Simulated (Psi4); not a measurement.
**C2H8Si (SMILES C[SiH2]C) at M06-L/def2-SVP**

Aim: the vertical ionisation energy of C2H8Si at M06-L/def2-SVP, from 2 runs. 

The calculation is run with Psi4 1.11.

1 further run of the same task is left out (set aside as unsound or not needed).

**The experiment to reproduce.**

From NIST CCCBDB, for the gas: dipole moment 0.75 D.

The runs below are set against these values where they give the same quantity.

## 1. The molecule

C2H8Si: 11 atoms, total charge 0, spin state singlet. As SMILES, `C[SiH2]C`. The coordinates come from a PBE0-D4/def2-TZVP relaxation.

Bond lengths: C1–Si2 1.872 Å, Si2–C3 1.872 Å, C1–H4 1.092 Å, C1–H5 1.093 Å, C1–H6 1.093 Å, Si2–H7 1.491 Å, Si2–H8 1.491 Å, C3–H9 1.093 Å, C3–H10 1.092 Å, C3–H11 1.093 Å. Some angles: C1–Si2–C3 111.5°, C1–Si2–H7 109.5°, C1–Si2–H8 109.5°, C3–Si2–H7 109.5°, C3–Si2–H8 109.5°, Si2–C1–H4 111.0°, Si2–C1–H5 110.9°, Si2–C1–H6 110.9°, Si2–C3–H9 110.9°, Si2–C3–H10 111.0°.

## 2. Energy and forces at M06-L/def2-SVP

input.json

```json
{
 "schema_name": "qcschema_input",
 "schema_version": 1,
 "molecule": {
  "schema_name": "qcschema_molecule",
  "schema_version": 2,
  "symbols": ["C", "Si", "C", "H", "H", "H", "H", "H", "H", "H", "H"],
  "geometry": [-1.98459038, 1.82774311, -1.24948691, -0.58430332, -1.2343691, -0.16554001, 2.5447052, -0.74133956, 1.40916877, -3.80930992, 1.52482001, -2.16581511, -0.74020572, 2.76769288, -2.60366465, -2.27693101, 3.1084105, 0.34411913, -0.26437268, -2.9559096, -2.37368499, -2.352898, -2.49311568, 1.63140056, 3.88943431, 0.1421074, 0.11413946, 3.34972853, -2.53601246, 2.03599093, 2.35233108, 0.48225811, 3.06192324],
  "molecular_charge": 0,
  "molecular_multiplicity": 1,
  "fix_symmetry": "c1",
  "fix_com": true,
  "fix_orientation": true
 },
 "driver": "gradient",
 "model": {
  "method": "m06-l",
  "basis": "def2-SVP"
 },
 "keywords": {
  "puream": true,
  "e_convergence": 1e-09,
  "d_convergence": 1e-08,
  "scf_type": "pk",
  "dft_radial_points": 99,
  "dft_spherical_points": 590
 }
}
```

On the command line:

```bash
psi4 --qcschema input.json -n 1 --memory 1600MB
```

stdout:

```text
[...]
  Running in c1 symmetry.
[...]
  Nuclear repulsion =  114.158504277764436
[...]
  Multiplicity = 1
[...]
  Nalpha       = 17
  Nbeta        = 17
[...]
    Number of basis functions: 86
[...]
   @RKS iter   1:  -369.96208977682187   -2.29046e-01   9.97685e-03 DIIS/ADIIS
[...]
   @RKS iter  12:  -370.36927031629767   -9.09495e-13   1.33475e-09 DIIS
[...]
    Orbital Energies [Eh]
    ---------------------
    Doubly Occupied:
       1A    -65.790598     2A    -10.043234     3A    -10.043207
       4A     -5.230398     5A     -3.541034     6A     -3.540761
       7A     -3.540451     8A     -0.666643     9A     -0.641220
      10A     -0.458850    11A     -0.381868    12A     -0.377814
      13A     -0.361320    14A     -0.360992    15A     -0.290902
      16A     -0.288460    17A     -0.284875
[...]
  @RKS Final Energy:  -370.36927031629767
   => Energetics <=
    Nuclear Repulsion Energy =            114.1585042777644361
    One-Electron Energy =                -735.0665672009924947
    Two-Electron Energy =                 285.3097894228159248
    DFT Exchange-Correlation Energy =     -34.7709968158855602
    Empirical Dispersion Energy =           0.0000000000000000
    VV10 Nonlocal Energy =                  0.0000000000000000
    Total Energy =                       -370.3692703162976727
[...]
 Multipole Moments:
 ------------------------------------------------------------------------------------
     Multipole            Electronic (a.u.)      Nuclear  (a.u.)        Total (a.u.)
 ------------------------------------------------------------------------------------
 L = 1.  Multiply by 2.5417464519 to convert [e a0] to [Debye]
 Dipole X            :          4.8080814           -4.6717810            0.1363005
 Dipole Y            :         11.0032573          -10.7224949            0.2807624
 Dipole Z            :          1.3537238           -1.3150604            0.0386634
 Magnitude           :                                                    0.3144840
[...]
  -Total Gradient:
     Atom            X                  Y                   Z
    ------   -----------------  -----------------  -----------------
       1       -0.002130645650     0.004605437677    -0.001587038573
       2        0.000158093773     0.000411132725     0.000051566699
       3        0.004680699261     0.000764018242     0.002360601424
       4        0.003813393073    -0.000320212463     0.002021555634
       5       -0.001946539463    -0.002541864458     0.002790740242
       6        0.000914596862    -0.003207655958    -0.002715780376
       7       -0.000091836033     0.000717766376     0.000860568031
       8        0.000723652878     0.000549501036    -0.000695125459
       9       -0.003303580858    -0.001766144481     0.001988855268
      10       -0.002378537973     0.003148336775    -0.001605547612
      11       -0.000457625531    -0.002398890188    -0.003475578640
[...]
```

Wall time 35 s (1 thread of Intel Xeon 6975P-C (Granite Rapids), shared host); peak memory 0.98 GiB.

## 3. The doublet cation: the energy at UM06-L/def2-SVP

c2h8si.xyz

```xyz
11
C2H8Si
C     -1.050200     0.967200    -0.661200
Si    -0.309200    -0.653200    -0.087600
C      1.346600    -0.392300     0.745700
H     -2.015800     0.806900    -1.146100
H     -0.391700     1.464600    -1.377800
H     -1.204900     1.644900     0.182100
H     -0.139900    -1.564200    -1.256100
H     -1.245100    -1.319300     0.863300
H      2.058200     0.075200     0.060400
H      1.772600    -1.342000     1.077400
H      1.244800     0.255200     1.620300
```

calc.py

```python
import psi4

psi4.set_memory(1600000000)
psi4.set_num_threads(1)
psi4.core.set_output_file('c2h8si.out', False)

with open('c2h8si.xyz') as f:
    atoms = ''.join(f.readlines()[2:])
molecule = psi4.geometry('1 2\n' + atoms + 'symmetry c1\nno_reorient\nno_com')

psi4.set_options({
    'reference': 'uks',
    'puream': True,
    'e_convergence': 1e-09,
    'd_convergence': 1e-08,
    'scf_type': 'pk',
    'dft_radial_points': 99,
    'dft_spherical_points': 590,
    'maxiter': 200,
})

result, w = psi4.energy("m06-l/def2-SVP", molecule=molecule, return_wfn=True)
psi4.oeprop(w, "DIPOLE", "WIBERG_LOWDIN_INDICES", "MULLIKEN_CHARGES", title="M06-L")
print(f'total energy {result:.8f} hartree = {result * 27.211386:.5f} eV')
for k, v in sorted(psi4.core.scalar_variables().items()):
    print(f'{k:45s} {v:18.10f}')
```

On the command line:

```bash
python calc.py
```

c2h8si.out:

```text
[...]
  Running in c1 symmetry.
[...]
  Nuclear repulsion =  114.158504220796615
[...]
  Multiplicity = 2
[...]
  Nalpha       = 17
  Nbeta        = 16
[...]
    Number of basis functions: 86
[...]
   @UKS iter   1:  -369.55527941733544    1.77764e-01   9.83131e-03 DIIS/ADIIS
[...]
   @UKS iter  36:  -369.97153222505131   -8.52651e-12   9.03795e-09 DIIS
[...]
   @S^2 Observed:                7.535562889E-01
[...]
    Orbital Energies [Eh]
    ---------------------
    Alpha Occupied:
       1A    -66.060219     2A    -10.289843     3A    -10.289792
       4A     -5.498715     5A     -3.813380     6A     -3.807695
       7A     -3.807529     8A     -0.914435     9A     -0.883997
      10A     -0.708038    11A     -0.614460    12A     -0.614103
      13A     -0.593578    14A     -0.590087    15A     -0.545791
      16A     -0.536437    17A     -0.531973
    Alpha Virtual:
      18A     -0.159178    19A     -0.158569    20A     -0.149680
      21A     -0.102780    22A     -0.091812    23A     -0.087319
      24A     -0.069476    25A     -0.065253    26A     -0.061459
[...]
  @UKS Final Energy:  -369.97153222505131
   => Energetics <=
    Nuclear Repulsion Energy =            114.1585042207966154
    One-Electron Energy =                -726.6542746551053824
    Two-Electron Energy =                 276.9590926010702105
    DFT Exchange-Correlation Energy =     -34.4348543918127916
    Empirical Dispersion Energy =           0.0000000000000000
    VV10 Nonlocal Energy =                  0.0000000000000000
    Total Energy =                       -369.9715322250513054
[...]
 Multipole Moments:
 ------------------------------------------------------------------------------------
     Multipole            Electronic (a.u.)      Nuclear  (a.u.)        Total (a.u.)
 ------------------------------------------------------------------------------------
 L = 1.  Multiply by 2.5417464519 to convert [e a0] to [Debye]
 Dipole X            :          4.6078775           -4.6717809           -0.0639035
 Dipole Y            :         10.5579082          -10.7224950           -0.1645868
 Dipole Z            :          1.2973526           -1.3150604           -0.0177078
 Magnitude           :                                                    0.1774431
[...]
  Mulliken Charges: (a.u.)
   Center  Symbol    Alpha    Beta     Spin     Total
       1     C     3.30366  3.06212  0.24155 -0.36578
       2    SI     6.84106  6.60587  0.23519  0.55307
       3     C     3.30379  3.06205  0.24174 -0.36584
       4     H     0.42257  0.38592  0.03665  0.19151
       5     H     0.41277  0.42193 -0.00916  0.16530
       6     H     0.42157  0.40319  0.01838  0.17524
       7     H     0.51885  0.42400  0.09485  0.05716
       8     H     0.51887  0.42394  0.09493  0.05718
       9     H     0.42155  0.40315  0.01840  0.17529
      10     H     0.42254  0.38590  0.03664  0.19155
      11     H     0.41275  0.42193 -0.00918  0.16532
[...]
```

The script printed:

```text
total energy -369.97153223 hartree = -10067.43817 eV
CURRENT ENERGY                                   -369.9715322251
CURRENT REFERENCE ENERGY                         -369.9715322251
DD SOLVATION ENERGY                                 0.0000000000
DFT FUNCTIONAL TOTAL ENERGY                      -369.9715322251
DFT TOTAL ENERGY                                 -369.9715322251
DFT VV10 ENERGY                                     0.0000000000
DFT XC ENERGY                                     -34.4348543918
GRID ELECTRONS ALPHA                               17.0000009029
GRID ELECTRONS BETA                                16.0000009323
GRID ELECTRONS TOTAL                               33.0000018352
NUCLEAR REPULSION ENERGY                          114.1585042208
ONE-ELECTRON ENERGY                              -726.6542746551
PCM POLARIZATION ENERGY                             0.0000000000
PE ENERGY                                           0.0000000000
SCF ITERATION ENERGY                             -369.9715322251
SCF ITERATIONS                                     36.0000000000
SCF TOTAL ENERGY                                 -369.9715322251
TWO-ELECTRON ENERGY                               276.9590926011
XC GRID RADIAL POINTS                              99.0000000000
XC GRID SPHERICAL POINTS                          590.0000000000
XC GRID TOTAL POINTS                           607572.0000000000
```

Run time: 1.7 min. Hardware: 1 thread of Intel Xeon 6975P-C (Granite Rapids), shared host; peak memory 0.99 GiB.

## 4. Summary of results

Level: M06-L/def2-SVP.

```
                                          quantity          value
                      singlet C2H8Si: total energy  -370.36927 Eh
                     singlet C2H8Si: dipole moment         0.80 D
                       singlet C2H8Si: HOMO energy       -7.75 eV
                       singlet C2H8Si: LUMO energy        1.59 eV
                     singlet C2H8Si: HOMO–LUMO gap        9.35 eV
          singlet C2H8Si: largest force on an atom     0.273 eV/Å
                      doublet cation: total energy  -369.97153 Eh
doublet cation: HOMO energy (highest over α and β)      -14.05 eV
 doublet cation: LUMO energy (lowest over α and β)      -13.86 eV
                              doublet cation: ⟨S²⟩          0.754
vertical ionisation energy (to the doublet cation)      10.823 eV
```

Removing an electron at fixed nuclei costs 10.82 eV (250 kcal/mol). The largest force (singlet C2H8Si) is 0.27 eV/Å: the shape isn't a stationary point for this species at this level. −ε(HOMO) before ionisation, 7.75 eV, is 3.07 eV below this ionisation energy. At M06-L/def2-SVP: Experiment gives 0.75 D for the dipole moment (NIST CCCBDB), so the computed value is 0.05 D (7 %) too high.
